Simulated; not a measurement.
# Data sheet: RbH (DFT)

RbH (rock salt, space group No. 225), a = 5.926 Å, b = 5.926 Å, c = 5.926 Å, α = 90.00°, β = 90.00°, γ = 90.00°; the cell used has 2 atoms.

Space group Fm-3m (No. 225), rock salt; conventional cell a = 5.9256 Å, b = 5.9256 Å, c = 5.9256 Å, α = 90.00°, β = 90.00°, γ = 90.00°.

Method: plane-wave PAW PBEsol. Geometry: relaxed at this level of theory. Other levels are named where they apply.

### Cell and energy

```
Quantity                                                       Value
-----------------------------------------------------  -------------
Volume per atom                                             26.01 Å³
Density                                                   2.76 g/cm³
Formation energy from the elements (no fitted shifts)  -0.18 eV/atom
```

### Electronic structure

```
Quantity                                                                           Value
------------------------------------------------  --------------------------------------
Band gap                                                                2.69 eV (direct)
Valence-band maximum                                                                at L
Conduction-band minimum                                      at L (4 equivalent valleys)
Electron effective mass                           0.31, 0.60, 0.60 mₑ (principal values)
Electron effective mass with spin–orbit coupling  0.31, 0.60, 0.60 mₑ (principal values)
Hole effective mass                                 0.40, 1.7, 1.7 mₑ (principal values)
Hole effective mass with spin–orbit coupling        0.40, 1.7, 1.7 mₑ (principal values)
HSE06 gap on the PBEsol cell                                                     3.90 eV
Gap with spin–orbit coupling                                                     2.69 eV
```

### Mechanics

```
Item                                                                           Value
--------------------------------------------  --------------------------------------
Bulk modulus (Birch–Murnaghan fit)                                          12.4 GPa
Pressure derivative B′                                                           3.8
Elastic constants (relaxed ions, GPa)               C11 = 28.2, C12 = 4.6, C44 = 7.7
Mechanical stability                          stable (all eigenvalues of C positive)
Hill bulk and shear moduli                                          12.4 and 9.1 GPa
Young's modulus                                                             22.0 GPa
Poisson's ratio                                                                 0.21
Debye temperature from the elastic constants                                   202 K
```

### Dielectric response

```
Property                                                Value
----------------------------------------  -------------------
Electronic dielectric constant ε∞ (DFPT)                 2.96
Born charges (a third of the trace)       Rb +1.03, H -1.03 e
```

Measured values beside these (the calculation is for a static lattice, so differences also hold thermal and zero-point effects unless the basis says static lattice):

```tsv
quantity	measured	PBEsol	basis and source
ΔH_f (eV/atom)	-0.27	-0.18	room temperature; 298 K; as given in Amanda Wang, Ryan Kingsbury, Matthew McDermott et al., Scientific Reports (2021), doi:10.1038/s41598-021-94550-5
```

The workflow started from a Materials Project entry (that database holds measured and hypothetical structures alike); the Crystallography Open Database files this formula in space group No. 225, but the cells were not matched. Its standing as an ambient phase is unchecked. The PBEsol relaxation kept the symmetry of its start; its stability against distortions is not shown here. The references are the lowest solids computed at this level, not always the standard phases (solids in place of the gases). Spin–orbit coupling is left out wherever it is not named.

Potentials: the later of the program's two PAW sets.
